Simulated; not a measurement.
InSb:
```cif
data_In4Sb4
_chemical_formula_sum 'In4 Sb4'
_space_group_name_H-M_alt 'F-43m'
_space_group_IT_number 216
_space_group_name_Hall 'F -4 2 3'
_cell_length_a 6.44993
_cell_length_b 6.44993
_cell_length_c 6.44993
_cell_angle_alpha 90.000
_cell_angle_beta 90.000
_cell_angle_gamma 90.000
loop_
_atom_site_label
_atom_site_type_symbol
_atom_site_symmetry_multiplicity
_atom_site_Wyckoff_symbol
_atom_site_fract_x
_atom_site_fract_y
_atom_site_fract_z
_atom_site_occupancy
In1 In 4 a 0.00000 0.00000 0.00000 1
Sb1 Sb 4 c 0.25000 0.25000 0.25000 1
```
(The calculation used a cell of 2 atoms; values per cell refer to that cell.)

Relaxed with LDA.

Decompose the optical modes at the zone centre into irreducible representations, and say which are infrared and Raman allowed.

Point group -43m: Γ_opt = T2. Infrared: T2. Raman: T2.

Assign frequencies (DFPT, the unnamed program at the LDA level (PAW)).

T2 178 cm⁻¹.

The cell was relaxed with LDA under the symmetry of its start; of distortions, only those at the zone centre were tested. The measured gap is 0.26 eV (E0, Γ; static lattice; as given in arXiv:2302.06325), which this level misses. As this level gives no gap, phonon frequencies hold no LO–TO term and depend on the k-mesh and smearing (Fermi–Dirac, 0.1 eV here). Scalar-relativistic: spin–orbit coupling is off unless named, which matters more the heavier the elements.

Potentials: the earlier of the program's two PAW sets. The files were generated under PBE; for other functionals the program regenerates the frozen cores, and for LDA and PBEsol the local potential too.
